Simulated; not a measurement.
SrO (rock salt, Fm-3m), PBEsol in a plane-wave PAW code, all energies at zero smearing, with the estimated change up to a 700 eV cutoff added, with one set of potentials and settings (totals compare only within such a set). Cell of 2 atoms (1 Sr, 1 O): -4056.122 eV.

| element | reference phase | E (eV/atom) |
|---|---|---|
| Sr | Fm-3m, 1 atoms in the cell | -3492.2134 |
| O | C2/m, 4 atoms in the cell, spin-polarised | -558.3554 |

Formation energy per atom, worked out: (-4056.122 − 1×(-3492.2134) − 1×(-558.3554))/2 = -2.777 eV/atom (-268 kJ per mol of atoms), at 0 K, without zero-point energy or fitted corrections.

Measured, for comparison: ΔH_f (eV/atom) -3.07 [room temperature; 298 K; as given in arXiv:1811.08952] against -2.78. The calculation is for a static lattice.

The cell was relaxed with PBEsol under the symmetry of its start. The references are the lowest solids computed at this level, not always the standard phases (solids in place of the gases).

Potentials: the later of the program's two PAW sets.
